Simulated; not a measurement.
# NH3O (triplet): correlated methods under varied settings at distance N1–H4 along a hydrogen transfer = 1.093 Å

Aim: run NH3O (triplet) at one geometry under a spread of methods and options, and see what each costs and gives.

Program: an electronic-structure code, Gaussian basis. Level of theory: the settings change from run to run. These are calculated values, not measurements.

2 further runs of the same task are left out: 2 that didn't finish.

## Step 1: The geometry

The geometry derives from fragments relaxed apart (PBE0/def2-TZVP) and kept rigid, so it is no stationary point. A hydrogen atom is moved between rigid fragments.

5 atoms, charge 0, spin multiplicity 3.

Atoms are counted from 1 here; the program's logs count them from 0.

Bond lengths: N1–H2 1.012 Å, N1–H3 1.012 Å, N1–H4 1.093 Å. Angles: H2–N1–H3 107.1°, H2–N1–H4 107.1°, H3–N1–H4 107.1°.

## Step 2: HF/cc-pVDZ

File in.yaml:

```yaml
crystal:
  periodic: [false, false, false]
  atoms:
    - {symbol: N, position_ang: [-1.256705, -0.017258, -0.026862]}
    - {symbol: H, position_ang: [-1.553985, 0.950575, -0.026861]}
    - {symbol: H, position_ang: [-1.553984, -0.419557, 0.853398]}
    - {symbol: H, position_ang: [-0.163705, -0.017258, -0.026862]}
    - {symbol: O, position_ang: [1.306295, -0.017257, -0.026862]}
basis:
  gaussian: {orbitals: cc-pVDZ}
magnetization: {spin_polarized: false, initial_magnetization: 2}
hamiltonian: {xc: hf}
output: {orbitals: {seedname: orbitals}}
```

Command:

```sh
> dft run in.yaml --threads 1 --pin off --events-out ev --progress --plain --max-ram 2393MiB
```

Standard output:

```text
Functional definition: HF
  name "HF"
  cite "Fock, Z. Phys. 61, 126 (1930) doi:10.1007/BF01340294"
  parent pbe
  exchange = exact_x
  correlation = 0
392 factors; integrals over basis functions are off by at most 1.3e-3 eV
mean field evaluation 1: about -3560.7542 eV, gradient 1.8e1 eV
mean field evaluation 2: about -3560.7820 eV, gradient 1.8e1 eV
mean field evaluation 4: about -3562.9748 eV, gradient 4.6e0 eV
mean field evaluation 8: about -3563.3444 eV, gradient 1.2e0 eV
mean field evaluation 16: about -3563.3587 eV, gradient 3.8e-5 eV
mean field evaluation 32: about -3563.3467 eV, gradient 1.4e-1 eV
mean field evaluation 64: about -3563.3022 eV, gradient 1.3e-1 eV
mean field evaluation 96: about -3563.3258 eV, gradient 1.1e0 eV
mean field evaluation 128: about -3563.2494 eV, gradient 8.0e-2 eV
mean field evaluation 160: about -3563.3050 eV, gradient 4.1e-1 eV
mean field evaluation 192: about -3563.3571 eV, gradient 3.2e-1 eV
mean field -3563.35873049 eV, -130.9510180141 hartree, gradient 4.6e-6 eV, S^2 2.000000; 4 other end points of the search recorded, 0 dependent functions left out
reference -3563.35873049 eV, -130.9510180141 hartree; 10, 8 occupied and 33, 35 virtual orbitals, 392 factors
Total energy: -3563.35873049 eV, -130.9510180141 hartree
```

It took 0.57 s on 1 thread of Intel Xeon Platinum 8488C, shared host.

## Step 3: CISD/6-31G*

Changes to in.yaml since step 2:

```diff
@@ -9,5 +9,4 @@
 basis:
-  gaussian: {orbitals: cc-pVDZ}
+  gaussian: {orbitals: "6-31G*"}
 magnetization: {spin_polarized: false, initial_magnetization: 2}
-hamiltonian: {xc: hf}
-output: {orbitals: {seedname: orbitals}}
+correlation: {active_space: {ras: {orbitals: [6, 2, 26], electrons: 14, max_holes: 2, max_particles: 2}, fixed_orbitals: true}}
```

Same command.

Standard output, cut to the lines that bear on the results:

```text
Functional definition: HF
  name "HF"
  cite "Fock, Z. Phys. 61, 126 (1930) doi:10.1007/BF01340294"
  parent pbe
[...]
358 factors; integrals over basis functions are off by at most 7.9e-4 eV
[...]
mean field -3562.78831069 eV, -130.9300554730 hartree, gradient 1.8e-6 eV, S^2 2.000000; 12 other end points of the search recorded, 0 dependent functions left out
reference -3562.78831069 eV, -130.9300554730 hartree; 10, 8 occupied and 26, 28 virtual orbitals, 358 factors
state -3570.69671063 eV, -131.2206838104 hartree
Total energy: -3570.69671063 eV, -131.2206838104 hartree
```

Run time: 3.4 s. Hardware: 1 thread of Intel Xeon Platinum 8488C, shared host.

From the report: 107,364 determinants.

## Step 4: MRCISD+Q(10,7)/6-31G

Changes to in.yaml since step 3:

```diff
@@ -9,4 +9,5 @@
 basis:
-  gaussian: {orbitals: "6-31G*"}
+  gaussian: {orbitals: 6-31G}
 magnetization: {spin_polarized: false, initial_magnetization: 2}
-correlation: {active_space: {ras: {orbitals: [6, 2, 26], electrons: 14, max_holes: 2, max_particles: 2}, fixed_orbitals: true}}
+correlation: {method: fic_mrcisd_q, electrons: all, active_space: {window: {electrons: 10, orbitals: 7}}}
+accuracy: high
```

The command is unchanged.

Standard output, cut to the lines that bear on the results:

```text
Functional definition: HF
  name "HF"
  cite "Fock, Z. Phys. 61, 126 (1930) doi:10.1007/BF01340294"
  parent pbe
[...]
515 factors; integrals over basis functions are off by at most 4.3e-9 eV
[...]
mean field -3562.15032447 eV, -130.9066099122 hartree, gradient 9.2e-8 eV, S^2 2.000000; 12 other end points of the search recorded, 0 dependent functions left out
reference -3562.15032447 eV, -130.9066099122 hartree; 10, 8 occupied and 14, 16 virtual orbitals, 515 factors
state -3562.80339365 eV, -130.9306097616 hartree
contracted CI cycle   1: correlation 0.00000000 eV, 0.0000000000 hartree, residual 2.06e1 eV
contracted CI cycle   2: correlation -4.33762111 eV, -0.1594046355 hartree, residual 3.80e0 eV
contracted CI cycle   3: correlation -4.52435321 eV, -0.1662669139 hartree, residual 9.79e-1 eV
[...]
contracted CI cycle   6: correlation -4.53838474 eV, -0.1667825630 hartree, residual 1.48e-2 eV
contracted CI cycle   7: correlation -4.53838794 eV, -0.1667826805 hartree, residual 4.59e-3 eV
contracted CI cycle   8: correlation -4.53838826 eV, -0.1667826924 hartree, residual 1.74e-3 eV
contracted CI cycle   9: correlation -4.53838830 eV, -0.1667826940 hartree, residual 6.48e-4 eV
contracted CI cycle  10: correlation -4.53838831 eV, -0.1667826942 hartree, residual 2.38e-4 eV
contracted CI cycle  11: correlation -4.53838831 eV, -0.1667826942 hartree, residual 9.54e-5 eV
contracted CI cycle  12: correlation -4.53838831 eV, -0.1667826942 hartree, residual 3.87e-5 eV
contracted CI cycle  13: correlation -4.53838831 eV, -0.1667826942 hartree, residual 1.52e-5 eV
contracted CI cycle  14: correlation -4.53838831 eV, -0.1667826942 hartree, residual 5.33e-6 eV
state -3562.80339365 eV, -130.9306097616 hartree; corrected -3567.60588368 eV, -131.1070980152 hartree
Total energy: -3567.60588368 eV, -131.1070980152 hartree
```

Run time: 2.9 s. Hardware: 1 thread of Intel Xeon Platinum 8488C, shared host.

From the report: 441 determinants; active occupations 2.00, 2.00, 2.00, 1.97, 1.00, 1.00, 0.03.

## Step 5: CCSD(T) on UHF/6-31++G**

Changes to in.yaml since step 4:

```diff
@@ -9,5 +9,5 @@
 basis:
-  gaussian: {orbitals: 6-31G}
-magnetization: {spin_polarized: false, initial_magnetization: 2}
-correlation: {method: fic_mrcisd_q, electrons: all, active_space: {window: {electrons: 10, orbitals: 7}}}
-accuracy: high
+  gaussian: {orbitals: "6-31++G**", point_charges: [{charge: -1.00, position_ang: [5.762, -0.153, -0.912]}]}
+magnetization: {spin_polarized: true, initial_magnetization: 2}
+hamiltonian: {pseudopotentials: {relativity: scalar}}
+correlation: {method: ccsd_t, electrons: outside_noble_gas}
```

The command is unchanged.

Standard output, cut to the lines that bear on the results:

```text
Functional definition: HF
  name "HF"
  cite "Fock, Z. Phys. 61, 126 (1930) doi:10.1007/BF01340294"
  parent pbe
[...]
517 factors; integrals over basis functions are off by at most 1.2e-3 eV
[...]
mean field -3565.65688221 eV, -131.0354735321 hartree, gradient 3.8e-6 eV, S^2 2.015017; 10 other end points of the search recorded, 0 dependent functions left out
determinant -3565.65688221 eV, -131.0354735321 hartree, with singles and doubles -3574.60970794 eV, -131.3644838095 hartree
determinant -3565.53312206 eV, -131.0309254306 hartree, with singles and doubles -3574.39806850 eV, -131.3567062035 hartree
determinant -3565.65688221 eV, -131.0354735321 hartree, with singles and doubles -3574.66266236 eV, -131.3664298485 hartree
determinant -3565.53312206 eV, -131.0309254306 hartree, with singles and doubles -3574.42776715 eV, -131.3577976087 hartree
2 core orbitals not correlated: weight in the atoms' cores, before any rotation towards them, 1.000 or more for the frozen orbitals, at most 0.000 for the correlated occupied ones
reference -3565.65688221 eV, -131.0354735321 hartree; 8, 6 occupied and 46, 48 virtual orbitals, 517 factors
second order -8.14878469 eV of doubles, -0.00000000 eV of singles
cycle   1  -9.00577835 eV  change    1.8e-6 eV  update   5.7e-6
perturbative correction -0.17973489 eV, -0.0066051354 hartree
Total energy: -3574.84239545 eV, -131.3730349176 hartree
Relativity: scalar
```

Wall time 12 s (1 thread of Intel Xeon Platinum 8488C, shared host).

From the report: ⟨S²⟩ of the determinant 2.015 (pure triplet: 2.00); correlation -9.1855 eV; T1 0.018; largest double amplitude 0.04.

## Step 6: All runs side by side

Where basis and cores are those of an earlier UCCSDT(Q)/cc-pVDZ run (-3572.7256 eV), and the state is the same kind, the miss against it is given.

| level | correlated | functions | energy (eV) | from UCCSDT(Q) (meV) | time |
| --- | --- | --- | --- | --- | --- |
| HF/cc-pVDZ |  | 43 | -3563.3587 | 9366.8 | 0.57 s |
| CISD/6-31G* | outside noble gas | 36 | -3570.6967 |  | 3.4 s |
| MRCISD+Q(10,7)/6-31G | all | 24 | -3567.6059 |  | 2.9 s |
| CCSD(T) on UHF/6-31++G** (beside a point charge, relativity set) | outside noble gas | 56 | -3574.8424 |  | 12 s |

## Step 7: What came out

| quantity | value |
| --- | --- |
| runs | 4 |
| quickest | HF/cc-pVDZ, 0.57 s |
| slowest | CCSD(T) on UHF/6-31++G** (beside a point charge, relativity set), 12 s |

**Reading.** Total energies in different bases, with other cores or another treatment of relativity can't be set against each other. CCSD(T) on UHF/6-31++G** (beside a point charge, relativity set) took 21 times as long as HF/cc-pVDZ; the jobs differ in more than the method. Hartree-Fock, CASSCF and CASCI lack dynamic correlation by design.
